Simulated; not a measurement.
**AlH4+ (singlet): correlated methods under varied settings at scale of all distances = 1.765**

Aim: run AlH4+ (singlet) at one geometry under a spread of methods and options, and see what each costs and gives.

The runs use an electronic-structure code, Gaussian basis; the settings change from run to run.

17 further runs of the same task are left out: 6 for a known fault of the program, 10 that didn't finish, 1 set aside as unsound or not needed.

## Step 1: What is computed

The geometry derives from a PBE0/def2-TZVP stationary point (not a proven minimum). All distances are scaled together.

5 atoms, charge 1, spin multiplicity 1.

Atoms are counted from 1 here; the program's logs count them from 0.

No contacts short enough for the rule that draws bonds.

## Step 2: CCSD(T) on RHF/cc-pVTZ-DK

in.yaml reads:

```yaml
crystal:
  periodic: [false, false, false]
  atoms:
    - {symbol: Al, position_ang: [0.000000, 0.000000, -0.209363]}
    - {symbol: H, position_ang: [0.000000, -0.679158, 3.393091]}
    - {symbol: H, position_ang: [0.000000, 0.679161, 3.393090]}
    - {symbol: H, position_ang: [0.000000, 2.712690, -0.590872]}
    - {symbol: H, position_ang: [0.000000, -2.712691, -0.590869]}
basis:
  gaussian: {orbitals: cc-pVTZ-DK}
total_charge: 1
magnetization: {spin_polarized: false}
correlation: {method: ccsd_t, electrons: outside_noble_gas}
```

Launch:

```bash
$ dft run in.yaml --threads 1 --pin off --events-out ev --progress --plain --max-ram 2393MiB
```

Output:

```text
Functional definition: HF
  name "HF"
  cite "Fock, Z. Phys. 61, 126 (1930) doi:10.1007/BF01340294"
  parent pbe
  exchange = exact_x
  correlation = 0
497 factors; integrals over basis functions are off by at most 9.4e-4 eV
mean field evaluation 1: about -6639.5964 eV, gradient 5.1e0 eV
mean field evaluation 2: about -6639.5925 eV, gradient 5.0e0 eV
mean field evaluation 4: about -6639.9930 eV, gradient 8.8e-1 eV
mean field evaluation 8: about -6640.0077 eV, gradient 1.0e-3 eV
mean field evaluation 16: about -6640.0077 eV, gradient 5.9e-6 eV
mean field -6640.00766595 eV, -244.0157809647 hartree, gradient 5.9e-6 eV, S^2 0.000000; 0 other end points of the search recorded, 0 dependent functions left out; unrestricted orbitals would lower it
mean field evaluation 32: about -6641.8880 eV, gradient 4.8e0 eV
mean field evaluation 64: about -6641.3809 eV, gradient 4.6e0 eV
mean field evaluation 96: about -6643.6944 eV, gradient 2.4e-4 eV
unrestricted determinant -6643.69439705 eV, -244.1512658339 hartree, S^2 1.3649
5 core orbitals not correlated: weight in the atoms' cores, before any rotation towards them, 1.000 or more for the frozen orbitals, at most 0.000 for the correlated occupied ones
reference -6640.00766595 eV, -244.0157809647 hartree; 3, 3 occupied and 82, 82 virtual orbitals, 497 factors
second order -3.64283832 eV of doubles, -0.00000000 eV of singles
cycle   1  -3.88741140 eV  change    -1.0e0 eV  update   1.6e-1
cycle   2  -4.50117399 eV  change   -6.1e-1 eV  update   1.2e-1
cycle   3  -4.89470905 eV  change   -3.9e-1 eV  update   9.6e-2
cycle   4  -5.17342429 eV  change   -2.8e-1 eV  update   7.9e-2
cycle   5  -5.37950115 eV  change   -2.1e-1 eV  update   6.6e-2
cycle   6  -5.53741069 eV  change   -1.6e-1 eV  update   5.6e-2
cycle   7  -6.23779956 eV  change   -7.0e-1 eV  update   4.6e-2
cycle   8  -6.13021569 eV  change    1.1e-1 eV  update   1.1e-2
cycle   9  -6.11174681 eV  change    1.8e-2 eV  update   5.5e-3
cycle  10  -6.13107454 eV  change   -1.9e-2 eV  update   4.1e-3
cycle  11  -6.14180540 eV  change   -1.1e-2 eV  update   2.0e-3
cycle  12  -6.14615885 eV  change   -4.4e-3 eV  update   5.2e-4
cycle  13  -6.14615735 eV  change    1.5e-6 eV  update   1.1e-4
cycle  14  -6.14598824 eV  change    1.7e-4 eV  update   5.3e-5
cycle  15  -6.14591983 eV  change    6.8e-5 eV  update   1.8e-5
cycle  16  -6.14591781 eV  change    2.0e-6 eV  update   6.2e-6
cycle  17  -6.14591949 eV  change   -1.7e-6 eV  update   4.0e-6
cycle  18  -6.14592045 eV  change   -9.5e-7 eV  update   2.9e-6
perturbative correction -0.33279254 eV, -0.0122299002 hartree
WARN: the results are in doubt because among natural orbitals full CI differs from the method by +0.106 eV
Total energy: -6646.48637893 eV, -244.2538692755 hartree
Relativity: scalar
In doubt: among natural orbitals full CI differs from the method by +0.106 eV
```

Run time: 3.8 s. Hardware: 1 thread of Arm Neoverse V2, shared host; peak memory 0.25 GiB.

From the report: correlation -6.4787 eV; T1 0.110; largest double amplitude 0.78. Mind the lines of doubt at the end of the log.

## Step 3: CCSDT/6-31G*

Changes to in.yaml since step 2:

```diff
@@ -9,5 +9,8 @@
 basis:
-  gaussian: {orbitals: cc-pVTZ-DK}
+  gaussian: {orbitals: "6-31G*"}
 total_charge: 1
-magnetization: {spin_polarized: false}
-correlation: {method: ccsd_t, electrons: outside_noble_gas}
+magnetization: {spin_polarized: true, initial_magnetization: 0}
+hamiltonian: {xc: {name: PBE}}
+correlation: {method: ccsdt, electrons: valence}
+scf: {lower_state_search: off}
+output: {forces: true}
```

The command is unchanged.

Output:

```text
Functional definition: PBE
  name "PBE"
  cite "Perdew, Burke & Ernzerhof, Phys. Rev. Lett. 77, 3865 (1996) doi:10.1103/PhysRevLett.77.3865"
  parent pbe
  parameter kappa = 0.804
  parameter beta = 0.06672455060314922
  exchange = pbe_x(kappa = kappa, mu = beta*pi^2/3)
  correlation = pbe_c(beta = beta)
these checks for a lower state are left out or cut short: starts, cluster_reference, orbital_swaps, neighbouring_geometries, increment
492 factors; integrals over basis functions are off by at most 9.0e-8 eV
mean field evaluation 1: about -6640.6492 eV, gradient 3.4e0 eV
mean field evaluation 2: about -6640.6461 eV, gradient 3.4e0 eV
mean field evaluation 4: about -6640.7962 eV, gradient 1.2e0 eV
mean field evaluation 8: about -6640.8211 eV, gradient 3.7e-3 eV
mean field evaluation 16: about -6640.8209 eV, gradient 2.7e-7 eV
mean field -6641.71890812 eV, -244.0786679548 hartree, gradient 2.8e-6 eV, S^2 0.953848; 1 other end points of the search recorded, 0 dependent functions left out
5 core orbitals not correlated: weight in the atoms' cores, before any rotation towards them, 1.000 or more for the frozen orbitals, at most 0.000 for the correlated occupied ones
reference -6630.35676751 eV, -243.6611169886 hartree; 3, 3 occupied and 19, 19 virtual orbitals, 492 factors
second order -1.52729357 eV of doubles, -0.25846803 eV of singles
cycle   1  -2.28875842 eV  change   -5.0e-1 eV  update   9.2e-2
cycle   2  -2.71447807 eV  change   -4.3e-1 eV  update   4.8e-2
cycle   3  -2.72970371 eV  change   -1.5e-2 eV  update   9.9e-3
cycle   4  -2.73705700 eV  change   -7.4e-3 eV  update   5.9e-3
cycle   5  -2.74162974 eV  change   -4.6e-3 eV  update   3.4e-3
cycle   6  -2.74059133 eV  change    1.0e-3 eV  update   2.6e-3
cycle   7  -2.74042501 eV  change    1.7e-4 eV  update   2.4e-3
cycle   8  -2.74232488 eV  change   -1.9e-3 eV  update   2.2e-3
cycle   9  -2.74298783 eV  change   -6.6e-4 eV  update   2.1e-3
cycle  10  -2.74305575 eV  change   -6.8e-5 eV  update   2.1e-3
cycle  11  -2.74334442 eV  change   -2.9e-4 eV  update   2.0e-3
cycle  12  -2.74437593 eV  change   -1.0e-3 eV  update   2.0e-3
cycle  13  -2.75218473 eV  change   -7.8e-3 eV  update   2.0e-3
cycle  14  -2.76187885 eV  change   -9.7e-3 eV  update   1.9e-3
cycle  15  -2.76667310 eV  change   -4.8e-3 eV  update   1.9e-3
cycle  16  -2.78028190 eV  change   -1.4e-2 eV  update   1.6e-3
cycle  17  -2.78485555 eV  change   -4.6e-3 eV  update   1.4e-3
cycle  18  -2.79378404 eV  change   -8.9e-3 eV  update   7.6e-4
cycle  19  -2.79062171 eV  change    3.2e-3 eV  update   6.0e-4
cycle  20  -2.79523502 eV  change   -4.6e-3 eV  update   3.8e-4
cycle  21  -2.79404510 eV  change    1.2e-3 eV  update   3.4e-4
cycle  22  -2.79357994 eV  change    4.7e-4 eV  update   1.1e-4
cycle  23  -2.79385135 eV  change   -2.7e-4 eV  update   8.4e-5
cycle  24  -2.79412420 eV  change   -2.7e-4 eV  update   4.9e-5
cycle  25  -2.79406296 eV  change    6.1e-5 eV  update   2.3e-5
cycle  26  -2.79405949 eV  change    3.5e-6 eV  update   1.0e-5
cycle  27  -2.79406253 eV  change   -3.0e-6 eV  update   5.4e-6
cycle  28  -2.79406155 eV  change    9.8e-7 eV  update   3.5e-6
cycle  29  -2.79406159 eV  change   -3.6e-8 eV  update   2.4e-6
cycle  30  -2.79406397 eV  change   -2.4e-6 eV  update   1.8e-6
cycle  31  -2.79406667 eV  change   -2.7e-6 eV  update   1.4e-6
cycle  32  -2.79407074 eV  change   -4.1e-6 eV  update   1.1e-6
cycle  33  -2.79407321 eV  change   -2.5e-6 eV  update   6.9e-7
cycle  34  -2.79407497 eV  change   -1.8e-6 eV  update   4.7e-7
cycle  35  -2.79407607 eV  change   -1.1e-6 eV  update   3.1e-7
cycle  36  -2.79407631 eV  change   -2.4e-7 eV  update   1.9e-7
the calculation of the forces begins
mean field evaluation 32: about -6641.7189 eV, gradient 2.8e-6 eV
Total energy: -6633.15084381 eV, -243.7637973990 hartree
Atom 0 at     0.000000     0.000000    -0.209363 Å, force     0.000000    -0.000000    -0.042021 eV/Å
Atom 1 at     0.000000    -0.679158     3.393091 Å, force    -0.000000     3.681172    -0.016918 eV/Å
Atom 2 at     0.000000     0.679161     3.393090 Å, force    -0.000000    -3.681172    -0.016918 eV/Å
Atom 3 at     0.000000     2.712690    -0.590872 Å, force     0.000000    -0.199589     0.037929 eV/Å
Atom 4 at     0.000000    -2.712691    -0.590869 Å, force    -0.000000     0.199589     0.037929 eV/Å
Dipole moment:    -0.000000     0.000000    -0.333855 e Å
Checks for a lower state left out: starts, cluster_reference, orbital_swaps, neighbouring_geometries, increment
```

Wall time 7.5 s (1 thread of Arm Neoverse V2, shared host).

From the report: ⟨S²⟩ of the determinant 0.954 (pure singlet: 0.00); correlation -2.7941 eV; T1 0.054; largest double amplitude 0.26. The determinant is far from a pure spin state, so its energy mixes those of several spin states (harmless only where they are near-degenerate, as at dissociation). The orbitals are Kohn-Sham ones, so correlation energy and T1 don't compare with those on Hartree-Fock orbitals.

## Step 4: CCSD on RHF/6-31++G**

Changes to in.yaml since step 3:

```diff
@@ -9,8 +9,9 @@
 basis:
-  gaussian: {orbitals: "6-31G*"}
+  gaussian: {orbitals: "6-31++G**"}
 total_charge: 1
-magnetization: {spin_polarized: true, initial_magnetization: 0}
-hamiltonian: {xc: {name: PBE}}
-correlation: {method: ccsdt, electrons: valence}
-scf: {lower_state_search: off}
+magnetization: {spin_polarized: false}
+hamiltonian: {pseudopotentials: {relativity: scalar}}
+correlation: {method: ccsd, electrons: all}
+accuracy: high
+scf: {lower_state_search: full}
 output: {forces: true}
```

Same command.

Output:

```text
Functional definition: HF
  name "HF"
  cite "Fock, Z. Phys. 61, 126 (1930) doi:10.1007/BF01340294"
  parent pbe
  exchange = exact_x
  correlation = 0
874 factors; integrals over basis functions are off by at most 1.4e-8 eV
mean field evaluation 1: about -6637.7625 eV, gradient 4.8e0 eV
mean field evaluation 2: about -6637.7619 eV, gradient 4.8e0 eV
mean field evaluation 4: about -6638.1585 eV, gradient 7.6e-1 eV
mean field evaluation 8: about -6638.1710 eV, gradient 3.8e-4 eV
mean field evaluation 16: about -6638.1721 eV, gradient 1.7e-1 eV
mean field -6638.17095853 eV, -243.9482832119 hartree, gradient 1.9e-8 eV, S^2 0.000000; 0 other end points of the search recorded, 0 dependent functions left out; unrestricted orbitals would lower it
mean field evaluation 32: about -6638.2467 eV, gradient 2.1e1 eV
mean field evaluation 64: about -6641.8683 eV, gradient 8.0e-5 eV
mean field evaluation 96: about -6641.8195 eV, gradient 7.8e-1 eV
mean field evaluation 128: about -6638.7196 eV, gradient 5.8e0 eV
mean field evaluation 160: about -6641.7289 eV, gradient 1.7e-2 eV
unrestricted determinant -6641.86830625 eV, -244.0841582347 hartree, S^2 1.3764
reference -6638.17095853 eV, -243.9482832119 hartree; 8, 8 occupied and 39, 39 virtual orbitals, 874 factors
second order -3.46431061 eV of doubles, -0.00000000 eV of singles
cycle   1  -3.72342688 eV  change    -1.0e0 eV  update   1.6e-1
cycle   2  -4.37396318 eV  change   -6.5e-1 eV  update   1.3e-1
cycle   3  -4.81337272 eV  change   -4.4e-1 eV  update   1.0e-1
cycle   4  -5.12949356 eV  change   -3.2e-1 eV  update   8.5e-2
cycle   5  -5.36446717 eV  change   -2.3e-1 eV  update   7.1e-2
cycle   6  -5.54389377 eV  change   -1.8e-1 eV  update   5.9e-2
cycle   7  -6.30443746 eV  change   -7.6e-1 eV  update   4.9e-2
cycle   8  -6.17736561 eV  change    1.3e-1 eV  update   1.1e-2
cycle   9  -6.16062032 eV  change    1.7e-2 eV  update   5.7e-3
cycle  10  -6.18101122 eV  change   -2.0e-2 eV  update   4.3e-3
cycle  11  -6.19330034 eV  change   -1.2e-2 eV  update   2.1e-3
cycle  12  -6.19835231 eV  change   -5.1e-3 eV  update   5.5e-4
cycle  13  -6.19849902 eV  change   -1.5e-4 eV  update   1.0e-4
cycle  14  -6.19825788 eV  change    2.4e-4 eV  update   6.1e-5
cycle  15  -6.19812698 eV  change    1.3e-4 eV  update   2.2e-5
cycle  16  -6.19813500 eV  change   -8.0e-6 eV  update   4.8e-6
cycle  17  -6.19813731 eV  change   -2.3e-6 eV  update   3.4e-6
cycle  18  -6.19814264 eV  change   -5.3e-6 eV  update   2.5e-6
cycle  19  -6.19814188 eV  change    7.6e-7 eV  update   1.5e-6
cycle  20  -6.19813832 eV  change    3.6e-6 eV  update   7.4e-7
cycle  21  -6.19813804 eV  change    2.7e-7 eV  update   2.2e-7
cycle  22  -6.19813829 eV  change   -2.4e-7 eV  update   7.2e-8
cycle  23  -6.19813506 eV  change    3.2e-6 eV  update   8.9e-7
cycle  24  -6.19813093 eV  change    4.1e-6 eV  update   5.0e-7
cycle  25  -6.19813004 eV  change    8.9e-7 eV  update   1.3e-7
cycle  26  -6.19812974 eV  change    3.0e-7 eV  update   3.7e-8
cycle  27  -6.19812976 eV  change   -2.1e-8 eV  update   1.1e-8
cycle  28  -6.19812974 eV  change    2.4e-8 eV  update   4.0e-9
cycle  29  -6.19812974 eV  change    2.3e-9 eV  update   1.5e-9
cycle  30  -6.19812974 eV  change   4.5e-11 eV  update  5.0e-10
WARN: these amplitudes may be one of several solutions (largest doubles amplitude 0.82, level shift 3.81 eV)
the calculation of the forces begins
Total energy: -6644.36908826 eV, -244.1760602785 hartree
Relativity: scalar
Atom 0 at     0.000000     0.000000    -0.209363 Å, force     0.000000    -0.000000    -0.030236 eV/Å
Atom 1 at     0.000000    -0.679158     3.393091 Å, force     0.000000     4.053014    -0.016237 eV/Å
Atom 2 at     0.000000     0.679161     3.393090 Å, force    -0.000000    -4.053014    -0.016237 eV/Å
Atom 3 at     0.000000     2.712690    -0.590872 Å, force    -0.000000    -0.161294     0.031355 eV/Å
Atom 4 at     0.000000    -2.712691    -0.590869 Å, force     0.000000     0.161294     0.031355 eV/Å
Dipole moment:     0.000000     0.000000    -0.338705 e Å
```

It took 6 s on 1 thread of Arm Neoverse V2, shared host.

From the report: correlation -6.1981 eV; T1 0.069; largest double amplitude 0.82. The report flags that the cluster equations may have other roots.

## Step 5: The runs in one table

 † marks a result that the program doubts.

```csv
level,correlated,functions,energy (eV),time
CCSD(T) on RHF/cc-pVTZ-DK †,outside noble gas,90,-6646.4864,3.8 s
CCSDT/6-31G* (on PBE orbitals),valence,27,-6633.1508,7.5 s
CCSD on RHF/6-31++G** (relativity set) †,all,47,-6644.3691,6 s
```

## Step 6: What came out

| quantity | value |
| --- | --- |
| runs | 3 |
| quickest | CCSD(T) on RHF/cc-pVTZ-DK †, 3.8 s |
| slowest | CCSDT/6-31G* (on PBE orbitals), 7.5 s |

What this shows: Total energies in different bases, with other cores or another treatment of relativity can't be set against each other. CCSDT/6-31G* (on PBE orbitals) took 2 times as long as CCSD(T) on RHF/cc-pVTZ-DK †; the jobs differ in more than the method.
